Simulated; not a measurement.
**AlSiH₅ (singlet): correlated methods under varied settings at distance Al1–H4 along a hydrogen transfer = 1.746 Å**

Aim: run AlSiH₅ (singlet) at one geometry under a spread of methods and options, and see what each costs and gives.

Computed with an electronic-structure code, Gaussian basis. Level: the settings change from run to run.

8 further runs of the same task are left out: 1 for a mislabelled method, 7 that didn't finish.

### Step 1. The system

The geometry derives from fragments relaxed apart (PBE0/def2-TZVP) and kept rigid, so it is no stationary point. A hydrogen atom is moved between rigid fragments.

7 atoms, charge 0, spin multiplicity 1.

Atoms are counted from 1 here; the program's logs count them from 0.

Bond lengths: Al1–H2 1.586 Å, Al1–H3 1.586 Å, Al1–H4 1.746 Å, H4–Si5 1.654 Å, Si5–H6 1.526 Å, Si5–H7 1.526 Å. Angles: H2–Al1–H3 120.0°, H2–Al1–H4 120.0°, H3–Al1–H4 120.0°, Al1–H4–Si5 180.0°, H4–Si5–H6 113.7°, H4–Si5–H7 113.7°, H6–Si5–H7 91.2°.

### Step 2. CASSCF(2,3)/6-31G

in.yaml

```yaml
crystal:
  periodic: [false, false, false]
  atoms:
    - {symbol: Al, position_ang: [-1.725933, 0.029322, 0.000000]}
    - {symbol: H, position_ang: [-2.518856, 1.402706, 0.000000]}
    - {symbol: H, position_ang: [-2.518857, -1.344062, 0.000000]}
    - {symbol: H, position_ang: [0.020067, 0.029322, 0.000000]}
    - {symbol: Si, position_ang: [1.674067, 0.029322, 0.000000]}
    - {symbol: H, position_ang: [2.286247, -0.844962, 1.090012]}
    - {symbol: H, position_ang: [2.286247, -0.844962, -1.090012]}
basis:
  gaussian: {orbitals: 6-31G}
correlation: {active_space: {window: {electrons: 2, orbitals: 3}, states: [{multiplicity: 1, weights: [1, 0.5, 1]}], root: 1}}
```

The run is started by

```sh
> dft run in.yaml --threads 1 --pin off --events-out ev --progress --plain --max-ram 2393MiB
```

Output:

```text
Functional definition: HF
  name "HF"
  cite "Fock, Z. Phys. 61, 126 (1930) doi:10.1007/BF01340294"
  parent pbe
  exchange = exact_x
  correlation = 0
790 factors; integrals over basis functions are off by at most 1.7e-7 eV
mean field evaluation 1: about -14517.2539 eV, gradient 1.2e1 eV
mean field evaluation 2: about -14517.2576 eV, gradient 1.2e1 eV
mean field evaluation 4: about -14518.2511 eV, gradient 8.9e-1 eV
mean field evaluation 8: about -14518.2589 eV, gradient 4.1e-4 eV
mean field -14518.25893512 eV, -533.5361750362 hartree, gradient 1.7e-6 eV, S^2 0.000000; 0 other end points of the search recorded, 0 dependent functions left out
reference -14518.25893512 eV, -533.5361750362 hartree; 16, 16 occupied and 20, 20 virtual orbitals, 790 factors
state -14518.20578037 eV, -533.5342216354 hartree
state -14516.34051893 eV, -533.4656745418 hartree
state -14515.92502768 eV, -533.4504055199 hartree
Total energy: -14516.34051893 eV, -533.4656745418 hartree
```

Wall time 0.57 s (1 thread of Arm Neoverse V2, shared host).

From the report: 9 determinants; active occupations (of the averaged states) 1.40, 0.40, 0.20.

### Step 3. CCSD on UHF/STO-3G

Edit in.yaml of step 2 so:

```diff
@@ -11,3 +11,4 @@
 basis:
-  gaussian: {orbitals: 6-31G}
-correlation: {active_space: {window: {electrons: 2, orbitals: 3}, states: [{multiplicity: 1, weights: [1, 0.5, 1]}], root: 1}}
+  gaussian: {orbitals: STO-3G}
+magnetization: {spin_polarized: true, initial_magnetization: 0}
+correlation: {method: ccsd, electrons: valence}
```

Launched as before.

Output:

```text
Functional definition: HF
  name "HF"
  cite "Fock, Z. Phys. 61, 126 (1930) doi:10.1007/BF01340294"
  parent pbe
  exchange = exact_x
  correlation = 0
248 factors; integrals over basis functions are off by at most 7.0e-5 eV
mean field evaluation 1: about -14348.4365 eV, gradient 1.0e1 eV
mean field evaluation 2: about -14348.4493 eV, gradient 1.0e1 eV
mean field evaluation 4: about -14349.6938 eV, gradient 7.1e-1 eV
mean field evaluation 8: about -14349.7018 eV, gradient 1.2e-6 eV
mean field evaluation 16: about -14349.7898 eV, gradient 1.1e-5 eV
mean field evaluation 32: about -14349.7018 eV, gradient 2.2e-6 eV
mean field evaluation 64: about -14344.6997 eV, gradient 7.3e0 eV
mean field evaluation 96: about -14346.6298 eV, gradient 5.9e0 eV
mean field evaluation 128: about -14347.3505 eV, gradient 7.1e-1 eV
mean field evaluation 160: about -14347.7710 eV, gradient 2.5e0 eV
mean field -14349.78977272 eV, -527.3450475106 hartree, gradient 1.6e-6 eV, S^2 0.376135; 8 other end points of the search recorded, 0 dependent functions left out
determinant -14349.78977272 eV, -527.3450475106 hartree, with singles and doubles -14352.83875463 eV, -527.4570955290 hartree
determinant -14347.36382673 eV, -527.2558956397 hartree, with singles and doubles -14350.76328448 eV, -527.3808234081 hartree
determinant -14345.90622110 eV, -527.2023296211 hartree, with singles and doubles -14348.82586093 eV, -527.3096244055 hartree
determinant -14349.70183521 eV, -527.3418158668 hartree, with singles and doubles -14352.87074974 eV, -527.4582713276 hartree
determinant -14349.78977272 eV, -527.3450475106 hartree, with singles and doubles -14352.85356986 eV, -527.4576399789 hartree
determinant -14349.70183521 eV, -527.3418158668 hartree, with singles and doubles -14352.86999916 eV, -527.4582437446 hartree
mean field evaluation 192: about -14349.7018 eV, gradient 1.2e-5 eV
10 core orbitals not correlated: weight in the atoms' cores, before any rotation towards them, 0.999 or more for the frozen orbitals, at most 0.001 for the correlated occupied ones
reference -14349.70183521 eV, -527.3418158668 hartree; 6, 6 occupied and 7, 7 virtual orbitals, 248 factors
second order -2.11007139 eV of doubles, -0.00000000 eV of singles
cycle   1  -3.16816243 eV  change    1.5e-6 eV  update   2.1e-6
Total energy: -14352.86999764 eV, -527.4582436886 hartree
```

Run time: 0.6 s. Hardware: 1 thread of Arm Neoverse V2, shared host.

From the report: ⟨S²⟩ of the determinant 0.000 (pure singlet: 0.00); correlation -3.1682 eV; T1 0.019; largest double amplitude 0.18.

### Step 4. CCSD on RHF/def2-SVP

Edit in.yaml of step 3 so:

```diff
@@ -11,4 +11,5 @@
 basis:
-  gaussian: {orbitals: STO-3G}
-magnetization: {spin_polarized: true, initial_magnetization: 0}
-correlation: {method: ccsd, electrons: valence}
+  gaussian: {orbitals: def2-SVP}
+magnetization: {spin_polarized: false}
+correlation: {method: ccsd, electrons: outside_noble_gas, diis_vectors: 1}
+scf: {lower_state_search: full}
```

Same command.

Output:

```text
Functional definition: HF
  name "HF"
  cite "Fock, Z. Phys. 61, 126 (1930) doi:10.1007/BF01340294"
  parent pbe
  exchange = exact_x
  correlation = 0
588 factors; integrals over basis functions are off by at most 1.5e-3 eV
mean field evaluation 1: about -14514.8518 eV, gradient 1.4e1 eV
mean field evaluation 2: about -14514.8536 eV, gradient 1.4e1 eV
mean field evaluation 4: about -14516.0892 eV, gradient 1.1e0 eV
mean field evaluation 8: about -14516.1005 eV, gradient 4.8e-5 eV
mean field evaluation 16: about -14516.1000 eV, gradient 2.2e-1 eV
mean field -14516.10054556 eV, -533.4568556830 hartree, gradient 1.3e-6 eV, S^2 0.000000; 0 other end points of the search recorded, 0 dependent functions left out; unrestricted orbitals would lower it
mean field evaluation 32: about -14516.0480 eV, gradient 2.5e0 eV
10 core orbitals not correlated: weight in the atoms' cores, before any rotation towards them, 1.000 or more for the frozen orbitals, at most 0.000 for the correlated occupied ones
reference -14516.10054556 eV, -533.4568556830 hartree; 6, 6 occupied and 45, 45 virtual orbitals, 588 factors
second order -4.77001630 eV of doubles, -0.00000000 eV of singles
cycle   1  -5.67847387 eV  change   -9.1e-1 eV  update   8.0e-2
cycle   2  -6.03693916 eV  change   -3.6e-1 eV  update   3.1e-2
cycle   3  -6.05453684 eV  change   -1.8e-2 eV  update   1.2e-2
cycle   4  -6.05574312 eV  change   -1.2e-3 eV  update   6.6e-3
cycle   5  -6.05411773 eV  change    1.6e-3 eV  update   4.9e-3
cycle   6  -6.05550547 eV  change   -1.4e-3 eV  update   3.4e-3
cycle   7  -6.05614508 eV  change   -6.4e-4 eV  update   2.6e-3
cycle   8  -6.05717524 eV  change   -1.0e-3 eV  update   1.8e-3
cycle   9  -6.05729984 eV  change   -1.2e-4 eV  update   1.3e-3
cycle  10  -6.05766097 eV  change   -3.6e-4 eV  update   9.6e-4
cycle  11  -6.05776876 eV  change   -1.1e-4 eV  update   7.6e-4
cycle  12  -6.05797134 eV  change   -2.0e-4 eV  update   5.3e-4
cycle  13  -6.05800064 eV  change   -2.9e-5 eV  update   4.0e-4
cycle  14  -6.05808442 eV  change   -8.4e-5 eV  update   2.8e-4
cycle  15  -6.05810820 eV  change   -2.4e-5 eV  update   2.2e-4
cycle  16  -6.05815999 eV  change   -5.2e-5 eV  update   1.6e-4
cycle  17  -6.05817275 eV  change   -1.3e-5 eV  update   1.2e-4
cycle  18  -6.05819671 eV  change   -2.4e-5 eV  update   8.7e-5
cycle  19  -6.05820312 eV  change   -6.4e-6 eV  update   6.7e-5
cycle  20  -6.05821726 eV  change   -1.4e-5 eV  update   5.0e-5
cycle  21  -6.05822222 eV  change   -5.0e-6 eV  update   3.8e-5
cycle  22  -6.05822957 eV  change   -7.4e-6 eV  update   2.7e-5
cycle  23  -6.05823157 eV  change   -2.0e-6 eV  update   2.1e-5
cycle  24  -6.05823536 eV  change   -3.8e-6 eV  update   1.5e-5
cycle  25  -6.05823729 eV  change   -1.9e-6 eV  update   1.2e-5
Total energy: -14522.15878285 eV, -533.6794917971 hartree
```

It took 0.75 s on 1 thread of Arm Neoverse V2, shared host.

From the report: correlation -6.0582 eV; T1 0.018; largest double amplitude 0.08.

### Step 5. CCSD on RHF/def2-mTZVP

Edit in.yaml of step 4 so:

```diff
@@ -11,5 +11,6 @@
 basis:
-  gaussian: {orbitals: def2-SVP}
+  gaussian: {orbitals: def2-mTZVP, fitting: {mean_field: def2-universal-jkfit}}
 magnetization: {spin_polarized: false}
-correlation: {method: ccsd, electrons: outside_noble_gas, diis_vectors: 1}
-scf: {lower_state_search: full}
+correlation: {method: ccsd, electrons: valence}
+accuracy: high
+output: {forces: true}
```

The command is unchanged.

Output:

```text
Functional definition: HF
  name "HF"
  cite "Fock, Z. Phys. 61, 126 (1930) doi:10.1007/BF01340294"
  parent pbe
  exchange = exact_x
  correlation = 0
346 factors; integrals over basis functions are off by at most 7.6e-1 eV
mean field evaluation 1: about -14519.3482 eV, gradient 1.4e1 eV
mean field evaluation 2: about -14520.5512 eV, gradient 4.2e0 eV
mean field evaluation 4: about -14520.6655 eV, gradient 2.5e-1 eV
mean field evaluation 8: about -14520.5513 eV, gradient 4.2e0 eV
mean field evaluation 16: about -14512.3262 eV, gradient 1.3e-8 eV
mean field evaluation 32: about -14511.5842 eV, gradient 3.5e0 eV
mean field -14520.66619750 eV, -533.6246402971 hartree, gradient 8.7e-9 eV, S^2 0.000000; 3 other end points of the search recorded, 0 dependent functions left out; unrestricted orbitals would lower it
determinant -14520.66619750 eV, -533.6246402971 hartree, with singles and doubles -14525.26889388 eV, -533.7937862693 hartree
determinant -14512.32615278 eV, -533.3181493068 hartree, with no singles and doubles
determinant -14520.66619750 eV, -533.6246402971 hartree, with singles and doubles -14525.27310686 eV, -533.7939410935 hartree
10 core orbitals not correlated: weight in the atoms' cores, before any rotation towards them, 1.000 or more for the frozen orbitals, at most 0.000 for the correlated occupied ones
reference -14520.66619750 eV, -533.6246402971 hartree; 6, 6 occupied and 43, 43 virtual orbitals, 346 factors
second order -3.50543870 eV of doubles, -0.00000000 eV of singles
cycle   1  -4.60699029 eV  change   -8.1e-5 eV  update   2.0e-3
cycle   2  -4.60714663 eV  change   -1.6e-4 eV  update   1.5e-3
cycle   3  -4.60692970 eV  change    2.2e-4 eV  update   8.2e-4
cycle   4  -4.60690654 eV  change    2.3e-5 eV  update   2.6e-4
cycle   5  -4.60717419 eV  change   -2.7e-4 eV  update   9.9e-5
cycle   6  -4.60734160 eV  change   -1.7e-4 eV  update   2.8e-5
cycle   7  -4.60736459 eV  change   -2.3e-5 eV  update   8.8e-6
cycle   8  -4.60735902 eV  change    5.6e-6 eV  update   3.6e-6
cycle   9  -4.60735703 eV  change    2.0e-6 eV  update   1.1e-6
cycle  10  -4.60735698 eV  change    4.8e-8 eV  update   3.7e-7
cycle  11  -4.60735733 eV  change   -3.6e-7 eV  update   1.8e-7
cycle  12  -4.60735737 eV  change   -3.5e-8 eV  update   7.0e-8
cycle  13  -4.60735743 eV  change   -6.6e-8 eV  update   4.4e-8
cycle  14  -4.60735742 eV  change    1.6e-8 eV  update   2.7e-8
cycle  15  -4.60735740 eV  change    2.1e-8 eV  update   9.3e-8
cycle  16  -4.60735738 eV  change    1.9e-8 eV  update   3.3e-8
cycle  17  -4.60735737 eV  change    5.7e-9 eV  update   1.3e-8
cycle  18  -4.60735738 eV  change   -2.4e-9 eV  update   5.4e-9
cycle  19  -4.60735738 eV  change   -2.2e-9 eV  update   2.3e-9
cycle  20  -4.60735738 eV  change   -1.0e-9 eV  update  9.1e-10
the calculation of the forces begins
Total energy: -14525.27355488 eV, -533.7939575578 hartree
Atom 0 at    -1.725933     0.029322     0.000000 Å, force     0.102830    -0.494858    -0.000000 eV/Å
Atom 1 at    -2.518856     1.402706     0.000000 Å, force     0.263738     0.141960     0.000000 eV/Å
Atom 2 at    -2.518857    -1.344062     0.000000 Å, force     0.022695    -0.082758     0.000000 eV/Å
Atom 3 at     0.020067     0.029322     0.000000 Å, force    -1.295441    -0.377526    -0.000000 eV/Å
Atom 4 at     1.674067     0.029322     0.000000 Å, force     2.462981     1.412005     0.000000 eV/Å
Atom 5 at     2.286247    -0.844962     1.090012 Å, force    -0.778401    -0.299411     0.246991 eV/Å
Atom 6 at     2.286247    -0.844962    -1.090012 Å, force    -0.778401    -0.299411    -0.246991 eV/Å
Dipole moment:    -0.762931    -0.032417     0.000000 e Å
```

Wall time 2 s (1 thread of Arm Neoverse V2, shared host).

From the report: correlation -4.6074 eV; T1 0.020; largest double amplitude 0.08.

### Step 6. CCSD(T)/def2-mTZVP

Edit in.yaml of step 5 so:

```diff
@@ -11,6 +11,6 @@
 basis:
-  gaussian: {orbitals: def2-mTZVP, fitting: {mean_field: def2-universal-jkfit}}
+  gaussian: {orbitals: def2-mTZVP, point_charges: [{charge: -0.50, position_ang: [5.414, -0.668, 0.529]}]}
 magnetization: {spin_polarized: false}
-correlation: {method: ccsd, electrons: valence}
-accuracy: high
-output: {forces: true}
+hamiltonian: {xc: {name: r2SCAN}}
+correlation: {method: ccsd_t, electrons: all}
+scf: {omitted_lower_state_checks: [cluster_reference]}
```

Launched as before.

Output:

```text
Functional definition: r2SCAN
  name "r2SCAN"
  cite "Furness, Kaplan, Ning, Perdew & Sun, J. Phys. Chem. Lett. 11, 8208 (2020) doi:10.1021/acs.jpclett.0c02405"
  cite "Furness, Kaplan, Ning, Perdew & Sun, J. Phys. Chem. Lett. 11, 9248 (2020) doi:10.1021/acs.jpclett.0c03077"
  parent r2scan
  parameter k0 = 0.174
  parameter k1 = 0.065
  parameter a1 = 4.9479
  exchange = r2scan_x(k0 = k0, k1 = k1, a1 = a1)
  correlation = r2scan_c
these checks for a lower state are left out or cut short: cluster_reference
558 factors; integrals over basis functions are off by at most 6.3e-4 eV
mean field evaluation 1: about -14549.6218 eV, gradient 1.6e1 eV
mean field evaluation 2: about -14549.6178 eV, gradient 1.6e1 eV
mean field evaluation 4: about -14549.5594 eV, gradient 1.3e1 eV
mean field evaluation 8: about -14550.7562 eV, gradient 2.7e-1 eV
mean field evaluation 16: about -14550.7565 eV, gradient 4.6e-5 eV
mean field evaluation 32: about -14550.6908 eV, gradient 1.6e0 eV
mean field -14550.75648434 eV, -534.7304379424 hartree, gradient 1.4e-6 eV, S^2 0.000000; 2 other end points of the search recorded, 0 dependent functions left out
reference -14520.06534138 eV, -533.6025592418 hartree; 16, 16 occupied and 43, 43 virtual orbitals, 558 factors
second order -6.85101435 eV of doubles, -0.36123362 eV of singles
cycle   1  -7.70116049 eV  change   -4.9e-1 eV  update   7.3e-2
cycle   2  -7.98034285 eV  change   -2.8e-1 eV  update   2.9e-2
cycle   3  -8.04476060 eV  change   -6.4e-2 eV  update   1.2e-2
cycle   4  -8.04184471 eV  change    2.9e-3 eV  update   4.1e-3
cycle   5  -8.04232904 eV  change   -4.8e-4 eV  update   1.4e-3
cycle   6  -8.04254403 eV  change   -2.1e-4 eV  update   4.8e-4
cycle   7  -8.04240018 eV  change    1.4e-4 eV  update   1.7e-4
cycle   8  -8.04240558 eV  change   -5.4e-6 eV  update   6.4e-5
cycle   9  -8.04242915 eV  change   -2.4e-5 eV  update   2.4e-5
perturbative correction -0.19978451 eV, -0.0073419453 hartree
Total energy: -14528.30755503 eV, -533.9054550069 hartree
Checks for a lower state left out: cluster_reference
```

Wall time 6.5 s (1 thread of Arm Neoverse V2, shared host).

From the report: correlation -8.2422 eV; T1 0.012; largest double amplitude 0.09. The orbitals are Kohn-Sham ones, so correlation energy and T1 don't compare with those on Hartree-Fock orbitals.

### Step 7. MP2 on RHF/cc-pVDZ

Edit in.yaml of step 6 so:

```diff
@@ -11,6 +11,4 @@
 basis:
-  gaussian: {orbitals: def2-mTZVP, point_charges: [{charge: -0.50, position_ang: [5.414, -0.668, 0.529]}]}
+  gaussian: {orbitals: cc-pVDZ}
 magnetization: {spin_polarized: false}
-hamiltonian: {xc: {name: r2SCAN}}
-correlation: {method: ccsd_t, electrons: all}
-scf: {omitted_lower_state_checks: [cluster_reference]}
+correlation: {method: mp2, electrons: all}
```

The command is unchanged.

Output:

```text
Functional definition: HF
  name "HF"
  cite "Fock, Z. Phys. 61, 126 (1930) doi:10.1007/BF01340294"
  parent pbe
  exchange = exact_x
  correlation = 0
578 factors; integrals over basis functions are off by at most 1.2e-3 eV
mean field evaluation 1: about -14519.4588 eV, gradient 1.4e1 eV
mean field evaluation 2: about -14519.4609 eV, gradient 1.4e1 eV
mean field evaluation 4: about -14520.6759 eV, gradient 1.1e0 eV
mean field evaluation 8: about -14520.6874 eV, gradient 6.4e-4 eV
mean field evaluation 16: about -14512.4923 eV, gradient 1.2e-5 eV
mean field evaluation 32: about -14520.6874 eV, gradient 1.7e-6 eV
mean field -14520.68742463 eV, -533.6254203799 hartree, gradient 1.7e-6 eV, S^2 0.000000; 3 other end points of the search recorded, 0 dependent functions left out; unrestricted orbitals would lower it
reference -14520.68742463 eV, -533.6254203799 hartree; 16, 16 occupied and 45, 45 virtual orbitals, 578 factors
second order -5.19612886 eV of doubles, -0.00000000 eV of singles
Total energy: -14525.88355350 eV, -533.8163745935 hartree
```

Wall time 0.6 s (1 thread of Arm Neoverse V2, shared host).

(Continued in part 2 of 2.)
